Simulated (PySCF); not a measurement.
**C3H3N: NMR shifts and spin-spin couplings**

Aim: predict the NMR shifts and spin-spin couplings of C3H3N (`C=CC#N`).

Programs: PySCF 2.14.0, with density-fitted response routines of our own. Each step states its level of theory. These are calculated values for one molecule in the gas phase, unless marked as measured. Atoms count from 0, in the outputs and in this text.

### 1 The molecule as given

7 atoms, charge 0, multiplicity 1; geometry from: GFN2-xTB.

Bonds of the start (Å): C0–C1 1.33, C1–C2 1.41, C2–N3 1.15, C0–H4 1.08, C0–H5 1.08, C1–H6 1.08.

### 2 Nuclear shieldings: PBE0/pcSseg-1

Job settings and geometry (Å):

```
{"job": {"kind": "nmr", "xc": "PBE0", "basis": "pcSseg-1"}, "charge": 0, "multiplicity": 1}
C     -0.162318     0.872656    -0.557520
C      0.462410    -0.151950     0.011100
C     -0.215411    -1.117179     0.785696
N     -0.756211    -1.906833     1.416605
H     -1.225696     1.013482    -0.452220
H      0.370772     1.600504    -1.145411
H      1.529788    -0.305775    -0.085327
```

With the program's defaults for keys left out, this is: GIAO PBE0/pcSseg-1 NMR shielding, non-relativistic, gas phase.

**Question.** This job is followed by: B3LYP/pcJ-1 indirect spin-spin coupling, non-relativistic, gas phase. Predict these results of the whole session: ¹³C shifts against TMS (PBE0/pcSseg-1); ¹H shifts against TMS (PBE0/pcSseg-1); ¹⁵N shifts against NH3 (PBE0/pcSseg-1); largest coupling of the table (B3LYP/pcJ-1).

As calculated:

```
                                   quantity                                                  value
     ¹³C shifts against TMS (PBE0/pcSseg-1)                                146.5, 122.2, 115.7 ppm
      ¹H shifts against TMS (PBE0/pcSseg-1)                                   6.56, 6.37, 5.77 ppm
     ¹⁵N shifts against NH3 (PBE0/pcSseg-1)                                              321.2 ppm
   measured, and computed on the same scale  H6 δ 5.69, 5.77; H5 δ 6.11, 6.37; H4 δ 6.24, 6.56 ppm
largest coupling of the table (B3LYP/pcJ-1)                                ¹J(C,H) C1–H6, 176.3 Hz
```

What this shows: C0 (terminal =CH2 carbon) lies farthest downfield among carbon, at 146.5 ppm; as expected for a trigonal carbon in a double bond. At PBE0/pcSseg-1: The widest tensor belongs to N3: span 434 ppm, with a paramagnetic part of -393 ppm. 3 measured ¹H shifts can be compared: mean absolute error 0.22 ppm, mean signed error +0.22 ppm. Vibration, temperature and solvent are missing from the calculation, so part of the miss against the measured shifts is not the functional's. In the run at B3LYP/pcJ-1, the largest coupling of the table is C1–H6, 176.3 Hz, of which the Fermi-contact term gives 174.8 Hz. The 3 measured couplings differ from the computed sizes by 1.3 Hz on average; vibrational averaging and surroundings are not included.

**Sources of the measured values.**

Pretsch, Buehlmann, Badertscher, Structure Determination of Organic Compounds, 4th ed. (2009) reports, for a solution: ¹H shift of H6 against TMS 5.69 ppm; ¹H shift of H5 against TMS 6.11 ppm; ¹H shift of H4 against TMS 6.24 ppm.

Wall time of the runs with 7 atoms in the input: PBE0/pcSseg-1 NMR shielding, 3.4 s; B3LYP/pcJ-1 indirect spin-spin coupling, 8.1 s. They ran on one thread (processor not recorded). This isn't a like-for-like benchmark.
